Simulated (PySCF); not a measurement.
# SiH3O radical: a look at the electrons, part 3 of 3

For SiH3O radical, the scripts below measure its response to a uniform field, analyse its density (charges, bond critical points, surface potential) and see where an electron leaves and enters.

PySCF 2.14.0; Gaussian basis, gas phase. The steps go on from the part before.

### Step 6. Removing and adding an electron (PBE0/6-311+g**)

input.py

```python
import numpy as np
from pyscf import gto, scf, dft
from pyscf.scf import atom_ks, atom_hf
from scipy.linalg import block_diag

def solve(mol, dm0=None, hcore=None):
    mf = (dft.UKS if mol.spin else dft.RKS)(mol, xc='pbe0')
    mf.grids.level = 3
    mf = mf.density_fit(auxbasis='def2-universal-jkfit')
    mf.conv_tol, mf.max_cycle = 1e-8, 80
    if hcore is not None:
        mf.get_hcore = lambda *args: hcore
    mf.kernel(dm0)
    if not mf.converged:
        mf = mf.newton().run(mf.mo_coeff, mf.mo_occ, max_cycle=30)
    assert mf.converged, 'SCF not converged'
    return mf

mol = gto.M(atom='''
Si     0.41475    -0.00086    -0.00062
O     -1.11537     0.00058     0.00029
H      1.03764    -1.33399    -0.25241
H      1.03977     0.89246    -1.02094
H      1.03906     0.44887     1.27974
''', basis='6-311+g**', charge=0, spin=1, verbose=4)
mf = solve(mol)
out = dict(e0=mf.e_tot, dm0=mf.make_rdm1(), c=mf.mo_coeff, occ=mf.mo_occ, eps=mf.mo_energy)
for name, dq, spin in [('cation', 1, 0), ('anion', -1, 0)]:
    ion = mol.copy().set(charge=mol.charge + dq, spin=spin).build()
    mi = solve(ion)
    if spin and dq > 0 and mol.nao < 130:
        c, _, stable, _ = mi.stability(return_status=True)
        if not stable:
            mi = solve(ion, mi.make_rdm1(c, mi.mo_occ))
    print(name, 'vertical energy change / eV', (mi.e_tot - mf.e_tot) * 27.211386)
    out.update({'e_' + name: mi.e_tot, 'dm_' + name: mi.make_rdm1(), 's2_' + name: mi.spin_square()[0], 'eps_' + name: mi.mo_energy, 'occ_' + name: mi.mo_occ})
# spherically averaged free atoms, for the promolecule
atm = atom_ks.get_atm_nrks(mol, xc='pbe0')
pro = block_diag(*[(atm[a[0]][2] * atm[a[0]][3]) @ atm[a[0]][2].T for a in mol._atom])
np.savez('result.npz', pro=pro, **out)
```

Command:

```console
> OMP_NUM_THREADS=1 python input.py
```

Standard output:

```text
[ENV] PYSCF_TMPDIR <dir>
[ENV] PYSCF_MAX_MEMORY 1650
[INPUT] verbose = 4
[INPUT] num. atoms = 5
[INPUT] num. electrons = 25
[INPUT] charge = 0
[INPUT] spin (= nelec alpha-beta = 2S) = 1
[INPUT] symmetry False subgroup None
[INPUT] Mole.unit = angstrom
[INPUT] Symbol           X                Y                Z      unit          X                Y                Z       unit  Magmom
[INPUT]  1 Si     0.414750000000  -0.000860000000  -0.000620000000 AA    0.783763910163  -0.001625164467  -0.001171630197 Bohr   0.0
[INPUT]  2 O     -1.115370000000   0.000580000000   0.000290000000 AA   -2.107743827556   0.001096041152   0.000548020576 Bohr   0.0
[INPUT]  3 H      1.037640000000  -1.333990000000  -0.252410000000 AA    1.960855415894  -2.520875752909  -0.476985771101 Bohr   0.0
[INPUT]  4 H      1.039770000000   0.892460000000  -1.020940000000 AA    1.964880532539   1.686504977129  -1.929296989613 Bohr   0.0
[INPUT]  5 H      1.039060000000   0.448870000000   1.279740000000 AA    1.963538826991   0.848241365534   2.418358110651 Bohr   0.0

nuclear repulsion = 59.2820819350408
number of shells = 36
number of NR pGTOs = 108
number of NR cGTOs = 70
basis = 6-311+g**
ecp = {}

******** <class 'pyscf.df.df_jk.DFUKS'> ********
method = DFUKS
initial guess = minao
damping factor = 0
level_shift factor = 0
DIIS = <class 'pyscf.scf.diis.CDIIS'>
diis_start_cycle = 1
diis_space = 8
diis_damp = 0
SCF conv_tol = 1e-08
SCF conv_tol_grad = None
SCF max_cycles = 80
direct_scf = False
number electrons alpha = 13  beta = 12
XC library pyscf.dft.libxc version 7.0.0
    S. Lehtola, C. Steigemann, M. J.T. Oliveira, and M. A.L. Marques.,  SoftwareX 7, 1–5 (2018)
XC functionals = pbe0
    C. Adamo and V. Barone.,  J. Chem. Phys. 110, 6158 (1999)
    M. Ernzerhof and G. E. Scuseria.,  J. Chem. Phys. 110, 5029 (1999)
radial grids:
    Treutler-Ahlrichs [JCP 102, 346 (1995); DOI:10.1063/1.469408] (M4) radial grids

becke partition: Becke, JCP 88, 2547 (1988); DOI:10.1063/1.454033
pruning grids: <function nwchem_prune at 0x755c55e67600>
grids dens level: 3
symmetrized grids: False
atomic radii adjust function: <function treutler_atomic_radii_adjust at 0x755c55e67ba0>
small_rho_cutoff = 0
Set gradient conv threshold to 0.0001
tot grids = 62688
******** <class 'pyscf.df.df.DF'> ********
auxbasis = def2-universal-jkfit
init E= -366.246200552337
[... the frontier-level lines of each cycle are left out ...]


cycle= 1 E= -365.998898587916  delta_E= 0.247  |g|= 0.697  |ddm|= 1.16
cycle= 2 E= -364.119477208393  delta_E= 1.88  |g|= 2.02  |ddm|= 4.25
cycle= 3 E= -366.238542924889  delta_E= -2.12  |g|= 0.207  |ddm|= 4.01
cycle= 4 E= -366.253288983136  delta_E= -0.0147  |g|= 0.122  |ddm|= 0.135
cycle= 5 E= -366.260351880794  delta_E= -0.00706  |g|= 0.0453  |ddm|= 0.0895
cycle= 6 E= -366.261543088447  delta_E= -0.00119  |g|= 0.00432  |ddm|= 0.0554
cycle= 7 E= -366.261558329803  delta_E= -1.52e-05  |g|= 0.00123  |ddm|= 0.00556
cycle= 8 E= -366.261560599199  delta_E= -2.27e-06  |g|= 0.000841  |ddm|= 0.00264
cycle= 9 E= -366.261561352296  delta_E= -7.53e-07  |g|= 0.000177  |ddm|= 0.00164
cycle= 10 E= -366.26156141637  delta_E= -6.41e-08  |g|= 8.68e-05  |ddm|= 0.00044
cycle= 11 E= -366.261561446511  delta_E= -3.01e-08  |g|= 5.27e-05  |ddm|= 0.000256
cycle= 12 E= -366.261561473655  delta_E= -2.71e-08  |g|= 4.65e-05  |ddm|= 0.000269
cycle= 13 E= -366.261561503421  delta_E= -2.98e-08  |g|= 4.44e-05  |ddm|= 0.000317
cycle= 14 E= -366.261561521098  delta_E= -1.77e-08  |g|= 4.4e-05  |ddm|= 0.00019
cycle= 15 E= -366.261561568428  delta_E= -4.73e-08  |g|= 4.42e-05  |ddm|= 0.000509
cycle= 16 E= -366.261561597788  delta_E= -2.94e-08  |g|= 4.4e-05  |ddm|= 0.000317
cycle= 17 E= -366.261562377035  delta_E= -7.79e-07  |g|= 4.48e-05  |ddm|= 0.00873
cycle= 18 E= -366.261562920101  delta_E= -5.43e-07  |g|= 5.74e-05  |ddm|= 0.00655
cycle= 19 E= -366.261563165913  delta_E= -2.46e-07  |g|= 8.68e-05  |ddm|= 0.00317
cycle= 20 E= -366.261563520617  delta_E= -3.55e-07  |g|= 8e-05  |ddm|= 0.00467
cycle= 21 E= -366.261565291129  delta_E= -1.77e-06  |g|= 0.000658  |ddm|= 0.0417
cycle= 22 E= -366.261565259667  delta_E= 3.15e-08  |g|= 0.000363  |ddm|= 0.00961
cycle= 23 E= -366.261565497381  delta_E= -2.38e-07  |g|= 0.000309  |ddm|= 0.00506
...
SCF max_cycles = 80
direct_scf = False
XC library pyscf.dft.libxc version 7.0.0
    S. Lehtola, C. Steigemann, M. J.T. Oliveira, and M. A.L. Marques.,  SoftwareX 7, 1–5 (2018)
XC functionals = pbe0
    C. Adamo and V. Barone.,  J. Chem. Phys. 110, 6158 (1999)
    M. Ernzerhof and G. E. Scuseria.,  J. Chem. Phys. 110, 5029 (1999)
radial grids:
    Treutler-Ahlrichs [JCP 102, 346 (1995); DOI:10.1063/1.469408] (M4) radial grids

becke partition: Becke, JCP 88, 2547 (1988); DOI:10.1063/1.454033
pruning grids: <function nwchem_prune at 0x755c55e67600>
grids dens level: 3
symmetrized grids: False
atomic radii adjust function: <function treutler_atomic_radii_adjust at 0x755c55e67ba0>
small_rho_cutoff = 0
Set gradient conv threshold to 0.0001
tot grids = 62688
******** <class 'pyscf.df.df.DF'> ********
auxbasis = def2-universal-jkfit
init E= -366.246200552337
cycle= 1 E= -366.15461848069  delta_E= 0.0916  |g|= 1.04  |ddm|= 1.63


cycle= 2 E= -360.994653661264  delta_E= 5.16  |g|= 3.11  |ddm|= 21.5
cycle= 3 E= -366.332453087068  delta_E= -5.34  |g|= 0.397  |ddm|= 21.4
cycle= 4 E= -366.381240478929  delta_E= -0.0488  |g|= 0.121  |ddm|= 0.548
cycle= 5 E= -366.383521451651  delta_E= -0.00228  |g|= 0.0308  |ddm|= 0.129
cycle= 6 E= -366.383697291762  delta_E= -0.000176  |g|= 0.00539  |ddm|= 0.0347
cycle= 7 E= -366.383704104563  delta_E= -6.81e-06  |g|= 0.00145  |ddm|= 0.00517
cycle= 8 E= -366.383704553894  delta_E= -4.49e-07  |g|= 0.000293  |ddm|= 0.00143
cycle= 9 E= -366.383704577148  delta_E= -2.33e-08  |g|= 2.01e-05  |ddm|= 0.000357
cycle= 10 E= -366.383704577234  delta_E= -8.57e-11  |g|= 6.41e-06  |ddm|= 2.7e-05
Extra cycle  E= -366.383704577207  delta_E= 2.68e-11  |g|= 1.36e-05  |ddm|= 1.51e-05
converged SCF energy = -366.383704577207
anion vertical energy change / eV -3.3235550385073207
Spherically averaged atomic KS for {'H', 'Si', 'O'}

******** <class 'pyscf.scf.atom_ks.AtomSphAverageRKS'> ********
method = AtomSphAverageRKS
initial guess = vsap
damping factor = 0
level_shift factor = 0
diis_start_cycle = 1
diis_space = 12
SCF conv_tol = 1e-09
SCF conv_tol_grad = None
SCF max_cycles = 50
direct_scf = True
direct_scf_tol = 1e-13
XC library pyscf.dft.libxc version 7.0.0
    S. Lehtola, C. Steigemann, M. J.T. Oliveira, and M. A.L. Marques.,  SoftwareX 7, 1–5 (2018)
XC functionals = pbe0
    C. Adamo and V. Barone.,  J. Chem. Phys. 110, 6158 (1999)
    M. Ernzerhof and G. E. Scuseria.,  J. Chem. Phys. 110, 5029 (1999)
radial grids:
    Treutler-Ahlrichs [JCP 102, 346 (1995); DOI:10.1063/1.469408] (M4) radial grids

becke partition: Becke, JCP 88, 2547 (1988); DOI:10.1063/1.454033
pruning grids: <function nwchem_prune at 0x755c55e67600>
grids dens level: 3
symmetrized grids: False
atomic radii adjust function: <function treutler_atomic_radii_adjust at 0x755c55e67ba0>
User specified grid scheme (100, 434)
small_rho_cutoff = 0
Set gradient conv threshold to 3.16228e-05
tot grids = 24008
init E= -229.877453752448
cycle= 1 E= -229.889020770836  delta_E= -0.0116  |g|=    0  |ddm|= 0.281
cycle= 2 E= -229.889905982397  delta_E= -0.000885  |g|=    0  |ddm|= 0.153
cycle= 3 E= -229.8902127272  delta_E= -0.000307  |g|=    0  |ddm|= 0.0602
cycle= 4 E= -229.890261606862  delta_E= -4.89e-05  |g|=    0  |ddm|= 0.0294
cycle= 5 E= -229.890279756562  delta_E= -1.81e-05  |g|=    0  |ddm|= 0.0142
cycle= 6 E= -229.89028219431  delta_E= -2.44e-06  |g|=    0  |ddm|= 0.00635
cycle= 7 E= -229.890283100374  delta_E= -9.06e-07  |g|=    0  |ddm|= 0.00316
cycle= 8 E= -229.890283221537  delta_E= -1.21e-07  |g|=    0  |ddm|= 0.00141
cycle= 9 E= -229.890283266564  delta_E= -4.5e-08  |g|=    0  |ddm|= 0.000702
cycle= 10 E= -229.890283272584  delta_E= -6.02e-09  |g|=    0  |ddm|= 0.000313
cycle= 11 E= -229.890283274821  delta_E= -2.24e-09  |g|=    0  |ddm|= 0.000156
cycle= 12 E= -229.890283275231  delta_E= -4.1e-10  |g|=    0  |ddm|= 3.48e-05
Extra cycle  E= -229.890283275246  delta_E= -1.49e-11  |g|=    0  |ddm|= 1.57e-05
Atomic HF for atom  Si  converged. SCF energy = -229.890283275246

******** <class 'pyscf.scf.atom_ks.AtomSphAverageRKS'> ********
method = AtomSphAverageRKS
initial guess = vsap
damping factor = 0
level_shift factor = 0
diis_start_cycle = 1
diis_space = 12
SCF conv_tol = 1e-09
SCF conv_tol_grad = None
SCF max_cycles = 50
direct_scf = True
direct_scf_tol = 1e-13
XC library pyscf.dft.libxc version 7.0.0
    S. Lehtola, C. Steigemann, M. J.T. Oliveira, and M. A.L. Marques.,  SoftwareX 7, 1–5 (2018)
XC functionals = pbe0
    C. Adamo and V. Barone.,  J. Chem. Phys. 110, 6158 (1999)
    M. Ernzerhof and G. E. Scuseria.,  J. Chem. Phys. 110, 5029 (1999)
radial grids:
    Treutler-Ahlrichs [JCP 102, 346 (1995); DOI:10.1063/1.469408] (M4) radial grids

becke partition: Becke, JCP 88, 2547 (1988); DOI:10.1063/1.454033
pruning grids: <function nwchem_prune at 0x755c55e67600>
grids dens level: 3
symmetrized grids: False
atomic radii adjust function: <function treutler_atomic_radii_adjust at 0x755c55e67ba0>
User specified grid scheme (100, 434)
small_rho_cutoff = 0
Set gradient conv threshold to 3.16228e-05
tot grids = 24752
init E= -15.5462781278571
cycle= 1 E= -15.5499718699751  delta_E= -0.00369  |g|=    0  |ddm|= 0.108
cycle= 2 E= -15.5500364128994  delta_E= -6.45e-05  |g|=    0  |ddm|= 0.0487
cycle= 3 E= -15.5505703958275  delta_E= -0.000534  |g|=    0  |ddm|= 0.0254
cycle= 4 E= -15.5505704694733  delta_E= -7.36e-08  |g|=    0  |ddm|= 0.00151
cycle= 5 E= -15.5505709901699  delta_E= -5.21e-07  |g|=    0  |ddm|= 0.000799
cycle= 6 E= -15.5505709902676  delta_E= -9.78e-11  |g|=    0  |ddm|= 5.31e-05
Extra cycle  E= -15.5505709903419  delta_E= -7.43e-11  |g|=    0  |ddm|= 5.32e-05
Atomic HF for atom  O  converged. SCF energy = -15.5505709903419

******** <class 'pyscf.scf.atom_ks.AtomSphAverageRKS'> ********
method = AtomSphAverageRKS
initial guess = vsap
damping factor = 0
level_shift factor = 0
diis_start_cycle = 1
diis_space = 12
SCF conv_tol = 1e-09
SCF conv_tol_grad = None
SCF max_cycles = 50
direct_scf = True
direct_scf_tol = 1e-13
XC library pyscf.dft.libxc version 7.0.0
    S. Lehtola, C. Steigemann, M. J.T. Oliveira, and M. A.L. Marques.,  SoftwareX 7, 1–5 (2018)
XC functionals = pbe0
    C. Adamo and V. Barone.,  J. Chem. Phys. 110, 6158 (1999)
    M. Ernzerhof and G. E. Scuseria.,  J. Chem. Phys. 110, 5029 (1999)
radial grids:
    Treutler-Ahlrichs [JCP 102, 346 (1995); DOI:10.1063/1.469408] (M4) radial grids

becke partition: Becke, JCP 88, 2547 (1988); DOI:10.1063/1.454033
pruning grids: <function nwchem_prune at 0x755c55e67600>
grids dens level: 3
symmetrized grids: False
atomic radii adjust function: <function treutler_atomic_radii_adjust at 0x755c55e67ba0>
User specified grid scheme (100, 434)
small_rho_cutoff = 0
Set gradient conv threshold to 3.16228e-05
tot grids = 26240
init E= 58.8573911380025
cycle= 1 E= 58.8466760262075  delta_E= -0.0107  |g|=    0  |ddm|= 0.281
cycle= 2 E= 58.8466173079866  delta_E= -5.87e-05  |g|=    0  |ddm|= 0.0158
cycle= 3 E= 58.8466168578222  delta_E= -4.5e-07  |g|=    0  |ddm|= 0.00176
cycle= 4 E= 58.8466168544664  delta_E= -3.36e-09  |g|=    0  |ddm|= 0.000126
cycle= 5 E= 58.8466168544464  delta_E= -2e-11  |g|=    0  |ddm|= 6.42e-06
Extra cycle  E= 58.8466168544412  delta_E= -5.22e-12  |g|=    0  |ddm|= 5.9e-06
Atomic HF for atom  H  converged. SCF energy = 58.8466168544412
```

Run time: 19 s. Hardware: 1 thread of Intel Xeon Platinum 8488C (Sapphire Rapids), shared host; peak memory 0.32 GiB.

### Step 7. Outcome

What follows sums up all 3 parts.

```
                                        quantity            value
polarisability along the field (B3LYP/def2-svpd)       42.2 bohr³
                   dipole moment (PBE/def2-tzvp)           1.72 D
                      HOMO, LUMO (PBE/def2-tzvp)  -7.14, -6.95 eV
```

**Reading.** At PBE/def2-tzvp: The highest Hirshfeld charge is on Si1 (+0.35 e), the lowest on O2 (−0.22 e). All values hold at the given geometry, in the gas phase.
